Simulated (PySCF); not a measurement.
# HCl: electronic structure in real space

For HCl, the scripts below pull one bond apart with RHF, UHF and CASSCF, see where an electron leaves and enters, analyse its density (charges, bond critical points, surface potential), compute its lowest excited states and localise its valence orbitals.

Method: levels as typed in each script, gas phase, geometry from GFN2-xTB; program: PySCF 2.14.0.

**Measured values to compare with.**

“Submillimeter absorption from SH+, a new widespread interstellar radical, 13CH+ and HCl”, 2010, arxiv:1009.2825 quotes, for the gas of ClH: dipole moment 1.1086 ± 0.0003 D.

How close the calculation comes is told below.

## Step 1: The system as given

SMILES `Cl`, 2 atoms, charge 0, spin multiplicity 1.

Bond lengths: Cl1–H2 1.277 Å.

As a file:

| atom | x (Å) | y (Å) | z (Å) |
| --- | --- | --- | --- |
| Cl1 | 0.0709 | 0.0000 | 0.0000 |
| H2 | -1.2061 | 0.0000 | 0.0000 |

## Step 2: Stretching a bond (6-31g*)

File input.py:

```python
import numpy as np
from pyscf import gto, scf, mcscf

mol = gto.M(atom='''
Cl     0.07095     0.00000     0.00000
H     -1.20607     0.00000     0.00000
''', basis='6-31g*', charge=0, spin=0, verbose=4)
# stretch the bond between atoms 1 and 2, from long to short, fragments rigid
a, b, move = 0, 1, [1]
xyz = mol.atom_coords(unit='Angstrom')
u = xyz[b] - xyz[a]
r0 = np.linalg.norm(u)
rows, last, dm_u = [], None, None
for r in [3.72, 2.93, 2.39, 2.06, 1.8, 1.6, 1.46, 1.33, 1.22]:
    new = xyz.copy()
    new[move] += u / r0 * (r - r0)
    m = mol.set_geom_(new, unit='Angstrom', inplace=False)
    rhf = scf.RHF(m).density_fit(auxbasis='def2-universal-jkfit').run()
    uhf = scf.UHF(m).density_fit(auxbasis='def2-universal-jkfit').newton()
    if dm_u is None:
        c = rhf.mo_coeff
        h = m.nelectron // 2 - 1
        ca, cb = c.copy(), c.copy()
        ca[:, h], cb[:, h] = (c[:, h] + c[:, h + 1]) / 2**.5, (c[:, h] - c[:, h + 1]) / 2**.5
        dm_u = np.array([x[:, :h + 1] @ x[:, :h + 1].T for x in (ca, cb)])
    uhf.kernel(dm0=dm_u)
    for _ in range(3):
        c, _, stable, _ = uhf.stability(return_status=True)
        if stable:
            break
        uhf.kernel(c, uhf.mo_occ)
    dm_u = uhf.make_rdm1()
    mc = mcscf.CASSCF(rhf, 2, 2)
    mc.natorb = True
    mc.fix_spin_(ss=0)
    guess = mcscf.addons.make_natural_orbitals(uhf)[1] if last is None else mcscf.project_init_guess(mc, last.mo_coeff, last.mol)
    mc.kernel(guess)
    last = mc
    act = slice(mc.ncore, mc.ncore + mc.ncas)
    print('r %.3f  RHF %.6f  UHF %.6f  <S^2> %.3f  CASSCF %.6f  occupations' % (r, rhf.e_tot, uhf.e_tot, uhf.spin_square()[0], mc.e_tot), mc.mo_occ[act].round(4))
    rows.append((new, rhf.e_tot, uhf.e_tot, uhf.spin_square()[0], mc.e_tot, mc.mo_occ[act], mc.mo_coeff[:, act], dm_u[0] - dm_u[1], rhf.converged and uhf.converged and mc.converged))
    np.savez('result.npz', **{k: [row[i] for row in rows] for i, k in enumerate('xyz rhf uhf s2 cas occ c spin ok'.split())})
```

Started as:

```
> OMP_NUM_THREADS=1 python input.py
```

Log:

```text
[ENV] PYSCF_TMPDIR <dir>
[ENV] PYSCF_MAX_MEMORY 1650
[INPUT] verbose = 4
[INPUT] num. atoms = 2
[INPUT] num. electrons = 18
[INPUT] charge = 0
[INPUT] spin (= nelec alpha-beta = 2S) = 0
[INPUT] symmetry False subgroup None
[INPUT] Mole.unit = angstrom
[INPUT] Symbol           X                Y                Z      unit          X                Y                Z       unit  Magmom
[INPUT]  1 Cl     0.070950000000   0.000000000000   0.000000000000 AA    0.134076068538   0.000000000000   0.000000000000 Bohr   0.0
[INPUT]  2 H     -1.206070000000   0.000000000000   0.000000000000 AA   -2.279141987054   0.000000000000   0.000000000000 Bohr   0.0

nuclear repulsion = 7.04453539148956
number of shells = 10
number of NR pGTOs = 55
number of NR cGTOs = 20
basis = 6-31g*
ecp = {}
New geometry
   1 Cl     0.070950000000   0.000000000000   0.000000000000 AA    0.134076068538   0.000000000000   0.000000000000 Bohr
   2 H     -3.649050000000   0.000000000000   0.000000000000 AA   -6.895705114844   0.000000000000   0.000000000000 Bohr

******** <class 'pyscf.df.df_jk.DFRHF'> ********
method = DFRHF
initial guess = minao
damping factor = 0
level_shift factor = 0
DIIS = <class 'pyscf.scf.diis.CDIIS'>
diis_start_cycle = 1
diis_space = 8
diis_damp = 0
SCF conv_tol = 1e-09
SCF conv_tol_grad = None
SCF max_cycles = 50
direct_scf = False
Set gradient conv threshold to 3.16228e-05
Initial guess from minao.
******** <class 'pyscf.df.df.DF'> ********
auxbasis = def2-universal-jkfit
init E= -459.549031411729
[... the frontier-level lines of each cycle are left out ...]
cycle= 1 E= -459.632470075821  delta_E= -0.0834  |g|= 0.331  |ddm|= 0.747


cycle= 2 E= -459.238811220359  delta_E= 0.394  |g|= 0.809  |ddm|= 2.09
cycle= 3 E= -459.669277066549  delta_E= -0.43  |g|= 0.169  |ddm|= 1.99
cycle= 4 E= -459.318504857276  delta_E= 0.351  |g|= 0.652  |ddm|= 1.97


cycle= 5 E= -459.350869273613  delta_E= -0.0324  |g|= 0.581  |ddm|= 0.118
cycle= 6 E= -459.624588967455  delta_E= -0.274  |g|= 0.358  |ddm|= 2.02
cycle= 7 E= -459.613417261153  delta_E= 0.0112  |g|= 0.392  |ddm|= 0.0801
cycle= 8 E= -459.629801765568  delta_E= -0.0164  |g|= 0.335  |ddm|= 0.11
cycle= 9 E= -459.629532233759  delta_E= 0.00027  |g|= 0.337  |ddm|= 0.00209
cycle= 10 E= -459.657767538225  delta_E= -0.0282  |g|= 0.214  |ddm|= 0.24
cycle= 11 E= -459.656913894944  delta_E= 0.000854  |g|= 0.22  |ddm|= 0.0113
cycle= 12 E= -459.65860474889  delta_E= -0.00169  |g|= 0.205  |ddm|= 0.0283
cycle= 13 E= -459.295801060453  delta_E= 0.363  |g|= 0.698  |ddm|= 1.97
cycle= 14 E= -459.289476579434  delta_E= 0.00632  |g|= 0.71  |ddm|= 0.02
cycle= 15 E= -459.361297854592  delta_E= -0.0718  |g|= 0.557  |ddm|= 0.256
cycle= 16 E= -459.649310937678  delta_E= -0.288  |g|= 0.246  |ddm|= 1.98
cycle= 17 E= -459.647011135963  delta_E= 0.0023  |g|= 0.28  |ddm|= 0.153
cycle= 18 E= -459.64879806158  delta_E= -0.00179  |g|= 0.266  |ddm|= 0.0332
cycle= 19 E= -459.651158349591  delta_E= -0.00236  |g|= 0.261  |ddm|= 0.0259
cycle= 20 E= -459.651459144835  delta_E= -0.000301  |g|= 0.286  |ddm|= 0.105
cycle= 21 E= -459.658803111342  delta_E= -0.00734  |g|= 0.258  |ddm|= 0.0668
cycle= 22 E= -459.699158749157  delta_E= -0.0404  |g|= 0.17  |ddm|= 0.32
cycle= 23 E= -459.599857348267  delta_E= 0.0993  |g|= 0.499  |ddm|= 1.29
cycle= 24 E= -459.651788843768  delta_E= -0.0519  |g|= 0.422  |ddm|= 0.182
cycle= 25 E= -459.694962873524  delta_E= -0.0432  |g|= 0.331  |ddm|= 0.27
cycle= 26 E= -459.714427777746  delta_E= -0.0195  |g|= 0.25  |ddm|= 0.352
cycle= 27 E= -459.742933202202  delta_E= -0.0285  |g|= 0.103  |ddm|= 0.527
cycle= 28 E= -459.74713006764  delta_E= -0.0042  |g|= 0.0633  |ddm|= 0.082
cycle= 29 E= -459.75039370923  delta_E= -0.00326  |g|= 0.0344  |ddm|= 0.142
cycle= 30 E= -459.754486308485  delta_E= -0.00409  |g|= 0.0218  |ddm|= 0.278
cycle= 31 E= -459.756771697853  delta_E= -0.00229  |g|= 0.0465  |ddm|= 0.344
cycle= 32 E= -459.748031841129  delta_E= 0.00874  |g|= 0.016  |ddm|= 0.801
cycle= 33 E= -459.734798125503  delta_E= 0.0132  |g|= 0.0855  |ddm|= 0.606
cycle= 34 E= -459.73521529118  delta_E= -0.000417  |g|= 0.18  |ddm|= 1.44
cycle= 35 E= -459.757408044353  delta_E= -0.0222  |g|= 0.0188  |ddm|=  0.4
cycle= 36 E= -459.659087220119  delta_E= 0.0983  |g|= 0.333  |ddm|= 1.06
cycle= 37 E= -459.673050862239  delta_E= -0.014  |g|= 0.315  |ddm|= 0.0649
cycle= 38 E= -459.652715511453  delta_E= 0.0203  |g|= 0.339  |ddm|= 0.0963
cycle= 39 E= -459.663718334943  delta_E= -0.011  |g|= 0.328  |ddm|= 0.0613
cycle= 40 E= -459.662963512357  delta_E= 0.000755  |g|= 0.329  |ddm|= 0.0112
cycle= 41 E= -459.758514243853  delta_E= -0.0956  |g|= 0.0339  |ddm|= 0.983
cycle= 42 E= -459.759753769651  delta_E= -0.00124  |g|= 0.0323  |ddm|= 0.106
cycle= 43 E= -459.761554031093  delta_E= -0.0018  |g|= 0.0579  |ddm|= 0.567
cycle= 44 E= -459.762448958023  delta_E= -0.000895  |g|= 0.0514  |ddm|= 0.111
cycle= 45 E= -459.76460164215  delta_E= -0.00215  |g|= 0.0179  |ddm|= 0.0959
cycle= 46 E= -459.76450541331  delta_E= 9.62e-05  |g|= 0.0259  |ddm|= 0.122
cycle= 47 E= -459.764566182696  delta_E= -6.08e-05  |g|= 0.0238  |ddm|= 0.012
cycle= 48 E= -459.765032112647  delta_E= -0.000466  |g|= 0.00692  |ddm|= 0.0738
cycle= 49 E= -459.765006738315  delta_E= 2.54e-05  |g|= 0.00935  |ddm|= 0.0589
cycle= 50 E= -459.765075802155  delta_E= -6.91e-05  |g|= 0.000857  |ddm|= 0.0192
SCF not converged.
SCF energy = -459.765075802155

******** <class 'pyscf.soscf.newton_ah.SecondOrderDFUHF'> ********
method = SecondOrderDFUHF
...
<CAS-nat-orb|mo-hf>  9      7       -0.95301913
<CAS-nat-orb|mo-hf>  10     10       0.85363808
<CAS-nat-orb|mo-hf>  10     15      -0.45261448
CASSCF energy = -460.074349780981
CASCI E = -460.074349780981  E(CI) = -1.89540494591773  S^2 = 0.0000000
r 1.330  RHF -460.055896  UHF -460.055896  <S^2> -0.000  CASSCF -460.074350  occupations [1.972 0.028]
New geometry
   1 Cl     0.070950000000   0.000000000000   0.000000000000 AA    0.134076068538   0.000000000000   0.000000000000 Bohr
   2 H     -1.149050000000   0.000000000000   0.000000000000 AA   -2.171389803431   0.000000000000   0.000000000000 Bohr

******** <class 'pyscf.df.df_jk.DFRHF'> ********
method = DFRHF
initial guess = minao
damping factor = 0
level_shift factor = 0
DIIS = <class 'pyscf.scf.diis.CDIIS'>
diis_start_cycle = 1
diis_space = 8
diis_damp = 0
SCF conv_tol = 1e-09
SCF conv_tol_grad = None
SCF max_cycles = 50
direct_scf = False
Set gradient conv threshold to 3.16228e-05
******** <class 'pyscf.df.df.DF'> ********
auxbasis = def2-universal-jkfit
init E= -460.006711624905
cycle= 1 E= -460.039807048635  delta_E= -0.0331  |g|= 0.208  |ddm|= 0.988
cycle= 2 E= -460.055647781959  delta_E= -0.0158  |g|= 0.0587  |ddm|= 0.324
cycle= 3 E= -460.056632140165  delta_E= -0.000984  |g|= 0.0136  |ddm|= 0.0589
cycle= 4 E= -460.056739747941  delta_E= -0.000108  |g|= 0.00243  |ddm|= 0.0301
cycle= 5 E= -460.056742637775  delta_E= -2.89e-06  |g|= 0.000407  |ddm|= 0.00539
cycle= 6 E= -460.056742702949  delta_E= -6.52e-08  |g|= 6.95e-05  |ddm|= 0.000723
cycle= 7 E= -460.056742705369  delta_E= -2.42e-09  |g|= 7.77e-06  |ddm|= 0.000145
cycle= 8 E= -460.056742705403  delta_E= -3.38e-11  |g|= 8.07e-07  |ddm|= 1.68e-05
Extra cycle  E= -460.056742705403  delta_E= -3.41e-13  |g|= 2.56e-07  |ddm|= 1.44e-06
converged SCF energy = -460.056742705403

******** <class 'pyscf.soscf.newton_ah.SecondOrderDFUHF'> ********
method = SecondOrderDFUHF
initial guess = minao
damping factor = 0
level_shift factor = 0
DIIS = <class 'pyscf.scf.diis.CDIIS'>
diis_start_cycle = 1
diis_space = 8
diis_damp = 0
SCF conv_tol = 1e-09
SCF conv_tol_grad = None
SCF max_cycles = 50
direct_scf = False
number electrons alpha = 9  beta = 9
******** <class 'pyscf.df.df_jk.DFUHF'> Newton solver flags ********
SCF tol = 1e-09
conv_tol_grad = None
max. SCF cycles = 50
direct_scf = False
max_cycle_inner = 12
max_stepsize = 0.05
ah_start_tol = 1e+09
ah_level_shift = 0
ah_conv_tol = 1e-12
ah_lindep = 1e-14
ah_start_cycle = 1
ah_max_cycle = 40
ah_grad_trust_region = 2.5
kf_interval = 4
kf_trust_region = 5
canonicalization = True
Set conv_tol_grad to 3.16228e-05
******** <class 'pyscf.df.df.DF'> ********
auxbasis = def2-universal-jkfit
Initial guess E= -460.056400434539  |g|= 0.0223109
macro= 0  E= -460.056742705401  delta_E= -0.000342271  |g|= 0.000419941  2 KF 8 JK
macro= 1  E= -460.056742705401  delta_E= 1.13687e-13  |g|= 2.46194e-06  1 KF 2 JK
Canonicalize SCF orbitals
macro X = 2  E=-460.056742705401  |g|= 2.46194e-06  total 4 KF 13 JK
converged SCF energy = -460.056742705401  <S^2> = -1.7763568e-15  2S+1 = 1
uhf_internal: lowest eigs of H = [0.54015167 0.54015347 0.59638466]
<class 'pyscf.soscf.newton_ah.SecondOrderDFUHF'> wavefunction is stable in the internal stability analysis

******** <class 'pyscf.mcscf.df.DFCASSCF'> ********
CAS (1e+1e, 2o), ncore = 8, nvir = 10
max_cycle_macro = 50
max_cycle_micro = 4
conv_tol = 1e-07
conv_tol_grad = None
orbital rotation max_stepsize = 0.02
orbital rotation threshold for CI restart = 0.01
augmented hessian ah_max_cycle = 30
augmented hessian ah_conv_tol = 1e-12
augmented hessian ah_linear dependence = 1e-14
augmented hessian ah_level shift = 1e-08
augmented hessian ah_start_tol = 2.5
augmented hessian ah_start_cycle = 3
augmented hessian ah_grad_trust_region = 3
kf_trust_region = 3
kf_interval = 4
ci_response_space = 4
ci_grad_trust_region = 3
with_dep4 0
natorb = True
canonicalization = True
sorting_mo_energy = False
ao2mo_level = 2
internal_rotation = False
******** <class 'pyscf.fci.addons.SpinPenaltyFCISolver'> ********
max. cycles = 50
conv_tol = 1e-08
davidson only = True
linear dependence = 1e-12
level shift = 0.001
max iter space = 12
nroots = 1
pspace_size = 400
spin = None
DFCASCI/DFCASSCF: density fitting for JK matrix and 2e integral transformation
CASCI E = -460.050017082063  S^2 = 0.0000000
Set conv_tol_grad to 0.000316228
macro iter   1 ( 13 JK    4 micro), CASSCF E = -460.072032797720  dE = -2.20157157e-02  S^2 = 0.0000000
               |grad[o]|=0.673  |grad[c]|=0.0193  |ddm|=0.0283  |maxRot[o]|=0.064
macro iter   2 ( 12 JK    4 micro), CASSCF E = -460.072043275112  dE = -1.04773914e-05  S^2 = 0.0000000
               |grad[o]|=0.00373  |grad[c]|=0.000272  |ddm|=0.000538  |maxRot[o]|=0.0227
macro iter   3 (  4 JK    1 micro), CASSCF E = -460.072043501157  dE = -2.26045131e-07  S^2 = 0.0000000
               |grad[o]|=0.000141  |grad[c]|=0.000131  |ddm|=4.39e-05  |maxRot[o]|=0.00325
macro iter   4 (  3 JK    1 micro), CASSCF E = -460.072043504577  dE = -3.42072326e-09  S^2 = 0.0000000
               |grad[o]|=4.12e-05  |grad[c]|=2.83e-05  |ddm|=9.57e-06  |maxRot[o]|=0.0002
1-step CASSCF converged in   4 macro ( 32 JK  10 micro) steps
CASSCF canonicalization
Natural occ [1.98109154 0.01890846]
Natural orbital (expansion on meta-Lowdin AOs) in CAS space
               #1        #2
0 Cl 1s          0.00006  -0.00023
0 Cl 2s         -0.00095  -0.00044
0 Cl 3s          0.02322  -0.27727
0 Cl 4s         -0.05731  -0.10051
0 Cl 2px         0.01153  -0.00213
0 Cl 2py         0.00000  -0.00000
0 Cl 2pz        -0.00000   0.00000
0 Cl 3px        -0.78256   0.58018
0 Cl 3py        -0.00000  -0.00000
0 Cl 3pz        -0.00000   0.00000
0 Cl 4px         0.08161  -0.06183
0 Cl 4py        -0.00000  -0.00000
0 Cl 4pz         0.00000  -0.00000
0 Cl 3dxy       -0.00000   0.00000
0 Cl 3dyz        0.00000  -0.00000
0 Cl 3dz^2      -0.04373  -0.01978
0 Cl 3dxz        0.00000  -0.00000
0 Cl 3dx2-y2     0.07574   0.03426
1 H 1s           0.60117   0.73028
1 H 2s          -0.08904  -0.19419
<CAS-nat-orb|mo-hf>  9      7       -0.92624784
<CAS-nat-orb|mo-hf>  10     10       0.79434780
<CAS-nat-orb|mo-hf>  10     15      -0.51413851
CASSCF energy = -460.072043504577
CASCI E = -460.072043504577  E(CI) = -2.02862391037326  S^2 = 0.0000000
r 1.220  RHF -460.056743  UHF -460.056743  <S^2> -0.000  CASSCF -460.072044  occupations [1.9811 0.0189]
```

Run time: 2.3 s. Hardware: 1 thread of Intel Xeon 6975P-C (Granite Rapids), shared host; peak memory 0.17 GiB.

## Step 3: Analysis of result.npz

Energies in eV, each from its own lowest point:

| Cl1–H2 (Å) | RHF | UHF | CASSCF | ⟨S²⟩ (UHF) | unpaired electrons (CASSCF) |
| --- | --- | --- | --- | --- | --- |
| 2.93 | 6.48 | 3.02 | 3.51 | 0.98 | 1.66 |
| 2.39 | 4.79 | 2.90 | 3.06 | 0.89 | 0.85 |
| 2.06 | 3.40 | 2.63 | 2.37 | 0.68 | 0.32 |
| 1.80 | 2.13 | 2.04 | 1.55 | 0.27 | 0.10 |
| 1.60 | 1.10 | 1.10 | 0.79 | 0.00 | 0.04 |
| 1.46 | 0.44 | 0.44 | 0.29 | 0.00 | 0.01 |
| 1.33 | 0.02 | 0.02 | 0.00 | 0.00 | 0.01 |
| 1.22 | 0.00 | 0.00 | 0.06 | 0.00 | 0.00 |

(Continued in part 2 of 4.)
